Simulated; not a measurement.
# C₂H₃Si− (SMILES [C-]#[Si]C): one structure at several levels

Aim: energy, forces and dipole at a structure displaced at random from a GFN2-xTB minimum, from CCSD(T) and from density functionals.

Program: an electronic-structure code, Gaussian basis. Level of theory: single points in def2-TZVPPD. These are calculated values, not measurements.

Correlated methods freeze the cores.

## 1. The system as given

SMILES `[C-]#[Si]C`, 6 atoms, charge -1, spin multiplicity 1.

Atoms are counted from 1 here; the program's logs count them from 0.

Bond lengths: C1–Si2 1.692 Å, Si2–C3 1.916 Å, C3–H4 1.088 Å, C3–H5 1.098 Å, C3–H6 1.080 Å. Angles: C1–Si2–C3 178.6°, Si2–C3–H4 112.0°, Si2–C3–H5 111.4°, Si2–C3–H6 111.9°, H4–C3–H5 107.8°, H4–C3–H6 107.6°, H5–C3–H6 105.8°.

As a file:

```csv
atom,x (Å),y (Å),z (Å)
C1,0.3624,-2.6827,1.0067
Si2,0.1686,-1.1043,0.4297
C3,-0.0842,0.6673,-0.2541
H4,-0.9343,0.7247,-0.9302
H5,0.8029,1.0165,-0.7996
H6,-0.2454,1.3856,0.5360
```

## 2. CCSD(T)/def2-TZVPPD

run/in.yaml reads:

```yaml
crystal:
  periodic: [false, false, false]
  atoms:
    - {symbol: C, position_ang: [0.362400, -2.682700, 1.006700]}
    - {symbol: Si, position_ang: [0.168600, -1.104300, 0.429700]}
    - {symbol: C, position_ang: [-0.084200, 0.667300, -0.254100]}
    - {symbol: H, position_ang: [-0.934300, 0.724700, -0.930200]}
    - {symbol: H, position_ang: [0.802900, 1.016500, -0.799600]}
    - {symbol: H, position_ang: [-0.245400, 1.385600, 0.536000]}
basis:
  gaussian: {orbitals: "def2-TZVPPD.json"}
total_charge: -1
correlation: {method: ccsd_t}
output: {forces: true}
```

The basis file named in the input lies beside it (Basis Set Exchange, JSON).

The command line of these runs was not kept.

Standard output, shortened:

```text
Functional definition: HF
  name "HF"
  cite "Fock, Z. Phys. 61, 126 (1930) doi:10.1007/BF01340294"
  parent pbe
[...]
994 factors; integrals over basis functions are off by at most 8.6e-4 eV
[...]
mean field -9965.85089979 eV, -366.2382654709 hartree, gradient 2.1e-6 eV, S^2 0.000000; 4 other end points of the search recorded, 0 dependent functions left out; unrestricted orbitals would lower it
7 core orbitals not correlated: weight in the atoms' cores, before any rotation towards them, 1.000 or more for the frozen orbitals, at most 0.000 for the correlated occupied ones
reference -9965.85089979 eV, -366.2382654709 hartree; 8, 8 occupied and 158, 158 virtual orbitals, 994 factors
second order -13.37420457 eV of doubles, -0.00000000 eV of singles
cycle   1  -12.89910975 eV  change    4.8e-1 eV  update   1.7e-1
[...]
cycle  16  -13.69300220 eV  change    3.2e-6 eV  update   1.6e-6
perturbative correction -0.98035879 eV, -0.0360275208 hartree
[...]
Total energy: -9980.52426078 eV, -366.7775015413 hartree
Atom 0 at     0.362400    -2.682700     1.006700 Å, force     0.080431    -0.695613     0.249332 eV/Å
Atom 1 at     0.168600    -1.104300     0.429700 Å, force    -0.018006     0.241424    -0.065992 eV/Å
Atom 2 at    -0.084200     0.667300    -0.254100 Å, force     0.314490     0.440623    -0.482066 eV/Å
Atom 3 at    -0.934300     0.724700    -0.930200 Å, force    -0.172479    -0.063478    -0.146150 eV/Å
Atom 4 at     0.802900     1.016500    -0.799600 Å, force    -0.057135    -0.157509    -0.025474 eV/Å
Atom 5 at    -0.245400     1.385600     0.536000 Å, force    -0.147301     0.234553     0.470350 eV/Å
Dipole moment:    -0.199881     1.464437    -0.555334 e Å
```

Wall time 71 s (4 threads, shared host); peak memory 2.9 GiB.

## 3. PBE0-D4/def2-TZVPPD

run/in.yaml: that of step 2 with these lines changed.

```diff
@@ -12,3 +12,3 @@
 total_charge: -1
-correlation: {method: ccsd_t}
-output: {forces: true}
+hamiltonian: {xc: pbe0, dispersion: d4}
+output: {forces: true, orbitals: {seedname: orbitals}}
```

The log in run was not kept; the run's report gives a total energy of -9991.090776 eV.

Wall time 1.6 s (4 threads, shared host); peak memory 0.3 GiB.

## 4. wB97M-V/def2-TZVPPD

run/in.yaml: that of step 3 with these lines changed.

```diff
@@ -12,3 +12,3 @@
 total_charge: -1
-hamiltonian: {xc: pbe0, dispersion: d4}
-output: {forces: true, orbitals: {seedname: orbitals}}
+hamiltonian: {xc: {name: wB97M-V}}
+output: {forces: true}
```

The log in run was not kept; the run's report gives a total energy of -9995.324850 eV.

Run time: 5.5 s. Hardware: 4 threads, shared host; peak memory 0.4 GiB.

## 5. r2SCAN-D4/def2-TZVPPD

run/in.yaml: that of step 4 with these lines changed.

```diff
@@ -12,3 +12,3 @@
 total_charge: -1
-hamiltonian: {xc: {name: wB97M-V}}
+hamiltonian: {xc: r2scan, dispersion: d4}
 output: {forces: true}
```

Standard output, shortened:

```text
Functional definition: r2SCAN
  name "r2SCAN"
  cite "Furness, Kaplan, Ning, Perdew & Sun, J. Phys. Chem. Lett. 11, 8208 (2020) doi:10.1021/acs.jpclett.0c02405"
  cite "Furness, Kaplan, Ning, Perdew & Sun, J. Phys. Chem. Lett. 11, 9248 (2020) doi:10.1021/acs.jpclett.0c03077"
  parent r2scan
[...]
830 factors; their error is unknown
[...]
mean field -9995.13598825 eV, -367.3144726219 hartree, gradient 3.2e-5 eV, S^2 0.000000; 0 other end points of the search recorded, 0 dependent functions left out
[...]
reference -9995.13600316 eV, -367.3144731696 hartree; 15, 15 occupied and 158, 158 virtual orbitals, 830 factors
Total energy: -9995.16546863 eV, -367.3155560057 hartree
Atom 0 at     0.362400    -2.682700     1.006700 Å, force     0.000510    -0.022948     0.005884 eV/Å
Atom 1 at     0.168600    -1.104300     0.429700 Å, force     0.029980    -0.230409     0.097636 eV/Å
Atom 2 at    -0.084200     0.667300    -0.254100 Å, force     0.341333     0.253732    -0.406800 eV/Å
Atom 3 at    -0.934300     0.724700    -0.930200 Å, force    -0.154965    -0.062895    -0.132295 eV/Å
Atom 4 at     0.802900     1.016500    -0.799600 Å, force    -0.075182    -0.158950    -0.013899 eV/Å
Atom 5 at    -0.245400     1.385600     0.536000 Å, force    -0.141676     0.221470     0.449475 eV/Å
Dipole moment:    -0.208652     1.535977    -0.581991 e Å
```

Run time: 2.4 s. Hardware: 4 threads, shared host; peak memory 0.19 GiB.

## 6. PBE-D4/def2-TZVPPD

run/in.yaml: that of step 5 with these lines changed.

```diff
@@ -12,3 +12,3 @@
 total_charge: -1
-hamiltonian: {xc: r2scan, dispersion: d4}
+hamiltonian: {xc: pbe, dispersion: d4}
 output: {forces: true}
```

The log in run was not kept; the run's report gives a total energy of -9990.594144 eV.

Wall time 1.4 s (4 threads, shared host); peak memory 0.17 GiB.

## 7. B97M-V/def2-TZVPPD

run/in.yaml: that of step 6 with these lines changed.

```diff
@@ -12,3 +12,3 @@
 total_charge: -1
-hamiltonian: {xc: pbe, dispersion: d4}
+hamiltonian: {xc: {name: B97M-V}}
 output: {forces: true}
```

The log in run was not kept; the run's report gives a total energy of -9995.277261 eV.

Wall time 4.4 s (4 threads, shared host); peak memory 0.22 GiB.

## 8. BLYP-D4/def2-TZVPPD

run/in.yaml: that of step 7 with these lines changed.

```diff
@@ -12,3 +12,3 @@
 total_charge: -1
-hamiltonian: {xc: {name: B97M-V}}
+hamiltonian: {xc: {name: BLYP}, dispersion: d4}
 output: {forces: true}
```

The log in run was not kept; the run's report gives a total energy of -9996.752701 eV.

Run time: 1.5 s. Hardware: 4 threads, shared host; peak memory 0.17 GiB.

## 9. Side by side

```csv
method,RMS force component (eV/Å),RMS error against CCSD(T) (eV/Å),angle to CCSD(T) forces (°)
CCSD(T),0.291,reference,reference
PBE0-D4,0.218,0.286,66.7
wB97M-V,0.292,0.413,90.4
r2SCAN-D4,0.205,0.212,46.9
PBE-D4,0.261,0.170,35.3
B97M-V,0.194,0.265,62.5
BLYP-D4,0.261,0.173,36.0
```

Cost and force error (times from a shared host):

```csv
method,time,RMS force error (eV/Å)
CCSD(T),71 s,0
PBE0-D4,1.6 s,0.286
wB97M-V,5.5 s,0.413
r2SCAN-D4,2.4 s,0.212
PBE-D4,1.4 s,0.170
B97M-V,4.4 s,0.265
BLYP-D4,1.5 s,0.173
```

## 10. What came out

| quantity | value |
| --- | --- |
| RMS force component | 0.194 to 0.292 eV/Å over the methods |
| RMS force error | PBE0-D4 0.286, wB97M-V 0.413, r2SCAN-D4 0.212, PBE-D4 0.170, B97M-V 0.265, BLYP-D4 0.173 eV/Å |
| HOMO and LUMO, PBE0-D4 | -0.14 and 3.12 eV |
| T1 diagnostic | 0.030 |

What this shows: On forces the order runs from PBE-D4 to wB97M-V. Frozen-core CCSD(T) forces in triple zeta carry basis errors of their own, and this is one geometry, so small gaps rank nothing. The T1 diagnostic is large here, over the usual mark for main-group molecules (transition-metal compounds often pass it harmlessly), so CCSD(T) itself may be off. The restricted Hartree–Fock reference is unstable towards an unrestricted one at one or more of these structures.
